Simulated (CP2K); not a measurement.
# PM6 run of SF4 (sulfur tetrafluoride)

Aim: the energy change on altering one bond length of SF4 (sulfur tetrafluoride) at PM6, from 2 runs. 

The calculation is run with CP2K 2026.2.

**What was measured.**

From NIST CCCBDB, for the gas: dipole moment 0.63 D.

How close the calculation comes is told below.

### Step 1. The molecule

SF4 has 5 atoms, charge 0, and is taken as a singlet. As SMILES, `FS(F)(F)F`. The coordinates come from a PBE0-D4/def2-TZVP relaxation.

Bond lengths: F1–S2 1.553 Å, S2–F3 1.649 Å, S2–F4 1.649 Å, S2–F5 1.553 Å. Angles: F1–S2–F3 87.6°, F1–S2–F4 87.6°, F1–S2–F5 101.3°, F3–S2–F4 172.5°, F3–S2–F5 87.6°, F4–S2–F5 87.6°.

### Step 2. A single-point energy at PM6

Contents of job.inp:

```
&GLOBAL
    PROJECT job
    RUN_TYPE ENERGY
    PRINT_LEVEL MEDIUM
&END GLOBAL

&FORCE_EVAL
    METHOD Quickstep
    &DFT
        &QS
            METHOD PM6
            EPS_DEFAULT 1.0E-10
            &SE
                &COULOMB
                    CUTOFF [angstrom] 50
                    RC_RANGE [angstrom] 0
                &END COULOMB
                &EXCHANGE
                    CUTOFF [angstrom] 50
                    RC_RANGE [angstrom] 0
                &END EXCHANGE
            &END SE
        &END QS
        &POISSON
            PERIODIC NONE
            POISSON_SOLVER ANALYTIC
        &END POISSON
        &SCF
            SCF_GUESS ATOMIC
            EPS_SCF 1.0E-06
            MAX_SCF 150
            ADDED_MOS 8
            &DIAGONALIZATION
                ALGORITHM STANDARD
            &END DIAGONALIZATION
            &MIXING
                METHOD DIRECT_P_MIXING
                ALPHA 0.4
            &END MIXING
        &END SCF
        &PRINT
            &MOMENTS
                PERIODIC F
                REFERENCE COM
                MAX_MOMENT 1
            &END MOMENTS
            &MO ON
                ENERGIES T
                OCCUPATION_NUMBERS T
                NDIGITS 6
                &EACH
                    QS_SCF 0
                &END EACH
                ADD_LAST NUMERIC
            &END MO
            &HIRSHFELD OFF
            &END HIRSHFELD
        &END PRINT
    &END DFT
    &SUBSYS
        &CELL
            ABC 15 13.6 14
            PERIODIC NONE
        &END CELL
        &COORD
            SCALED T
            F    0.45936667   0.45887500   0.57253571
            S    0.50104667   0.44936029   0.47140714
            F    0.59922667   0.44166912   0.52386429
            F    0.40077333   0.46995588   0.42746429
            F    0.52348667   0.55833088   0.44854286
        &END COORD
    &END SUBSYS
&END FORCE_EVAL
```

Command:

```
$ OMP_NUM_THREADS=1 cp2k.psmp -i job.inp > job.out 2>&1
```

What it wrote:

```text
CP2K| version string:                                       CP2K version 2026.2
[...]
 GLOBAL| Method name                                                        CP2K
[...]
 GLOBAL| Run type                                                         ENERGY
[...]
                             - Atoms:                                          5
[...]
                             - Spherical basis functions:                     25
[...]
 Number of electrons:                                                         34
[...]
     1 P_Mix/Diag. 0.40E+00    0.0     1.18627948       -72.1259953704 -7.21E+01
[...]
    19 DIIS/Diag.  0.24E-06    0.0     0.00000031       -75.6488225503 -4.92E-12
  *** SCF run converged in    19 steps ***
  Core-core repulsion energy [eV]:                           2768.71495804040569
  Core Hamiltonian energy [eV]:                             -3470.59950383662363
  Two-electron integral energy [eV]:                        -2713.24920583074800
  Electronic energy [eV]:                                   -4827.22410675199808
  Total energy [eV]:                                        -2058.50914871159239
  Atomic reference energy [eV]:                              2050.52932325008805
  Heat of formation [kcal/mol]:                              -184.01916132502234
[...]
 SE_DIPOLE| Moment [Debye]         -0.27504759       1.53500968       1.04345436
 SE_DIPOLE| Derivative [a.u.]       0.00000000       0.00000000       0.00000000
 ENERGY| Total FORCE_EVAL ( QS ) energy [hartree]            -75.648822550258359
[...]
```

Wall time 0.24 s (1 thread of Arm Neoverse V1, shared host).

### Step 3. The distorted shape at the same level

Contents of calc.inp:

```
&GLOBAL
 PROJECT_NAME calc
 RUN_TYPE ENERGY
 PRINT_LEVEL MEDIUM
&END

&FORCE_EVAL
 METHOD Quickstep
 &DFT
  &QS
   METHOD PM6
   EPS_DEFAULT 1.0E-10
   &SE
    &COULOMB
     CUTOFF [angstrom] 50
     RC_RANGE [angstrom] 0
    &END
    &EXCHANGE
     CUTOFF [angstrom] 50
     RC_RANGE [angstrom] 0
    &END
   &END
  &END
  &POISSON
   PERIODIC NONE
   POISSON_SOLVER ANALYTIC
  &END
  &SCF
   SCF_GUESS ATOMIC
   EPS_SCF 1.0E-06
   MAX_SCF 150
   ADDED_MOS 8
   &DIAGONALIZATION
    ALGORITHM STANDARD
   &END
   &MIXING
    METHOD DIRECT_P_MIXING
    ALPHA 0.4
   &END
  &END
  &PRINT
   &MOMENTS
    PERIODIC F
    REFERENCE COM
    MAX_MOMENT 1
   &END
   &MO ON
    ENERGIES T
    OCCUPATION_NUMBERS T
    NDIGITS 6
    &EACH
     QS_SCF 0
    &END
    ADD_LAST NUMERIC
   &END
   &HIRSHFELD OFF
   &END
  &END
 &END
 &SUBSYS
  &CELL
   ABC 15 13.8 14
   PERIODIC NONE
  &END
  &COORD
   SCALED T
   F    0.45936667   0.45141504   0.57253571
   S    0.50104667   0.44203822   0.47140714
   F    0.59922667   0.43445851   0.52386429
   F    0.40077333   0.46233533   0.42746429
   F    0.52685333   0.56554149   0.44511250
  &END
 &END
&END
```

Command:

```
$ OMP_NUM_THREADS=1 cp2k.psmp calc.inp > calc.out
```

What it wrote:

```text
CP2K| version string:                                       CP2K version 2026.2
[...]
 GLOBAL| Method name                                                        CP2K
[...]
 GLOBAL| Run type                                                         ENERGY
[...]
                             - Atoms:                                          5
[...]
                             - Spherical basis functions:                     25
[...]
 Number of electrons:                                                         34
[...]
     1 P_Mix/Diag. 0.40E+00    0.0     1.24592323       -72.2507263696 -7.23E+01
[...]
    22 DIIS/Diag.  0.36E-06    0.0     0.00000058       -75.6405147270 -2.69E-12
  *** SCF run converged in    22 steps ***
  Core-core repulsion energy [eV]:                           2695.13170237489021
  Core Hamiltonian energy [eV]:                             -3464.50544190601977
  Two-electron integral energy [eV]:                        -2577.81868362313890
  Electronic energy [eV]:                                   -4753.41478371758967
  Total energy [eV]:                                        -2058.28308134269901
  Atomic reference energy [eV]:                              2050.52932325008805
  Heat of formation [kcal/mol]:                              -178.80592353839086
[...]
 SE_DIPOLE| Moment [Debye]         -0.12525169       2.04004085       0.85703086
 SE_DIPOLE| Derivative [a.u.]       0.00000000       0.00000000       0.00000000
 ENERGY| Total FORCE_EVAL ( QS ) energy [hartree]            -75.640514726955999
[...]
```

It took 0.26 s on 1 thread of Arm Neoverse V1, shared host.

### Step 4. Outcome

At PM6:

```
                                                         quantity            value
                                        first shape: total energy     -75.64882 Eh
                                       first shape: dipole moment           1.88 D
                                         first shape: HOMO energy        -10.49 eV
                                         first shape: LUMO energy         -0.74 eV
                                       first shape: HOMO–LUMO gap          9.75 eV
                                   first shape: heat of formation  -184.0 kcal/mol
                                    distorted shape: total energy     -75.64051 Eh
                                   distorted shape: dipole moment           2.22 D
                                     distorted shape: HOMO energy        -10.87 eV
                                     distorted shape: LUMO energy         -1.38 eV
                                   distorted shape: HOMO–LUMO gap          9.49 eV
                               distorted shape: heat of formation  -178.8 kcal/mol
energy change with the S2–F5 bond stretched from 1.553 to 1.786 Å         0.226 eV
```

In words: With the S2–F5 bond stretched from 1.553 to 1.786 Å the energy rises by 0.23 eV (21.8 kJ/mol). The first shape isn't relaxed at this level, so the change isn't measured from a minimum. The measured dipole moment is 0.63 D (NIST CCCBDB); the computed value is 1.25 D (198 %) too high.
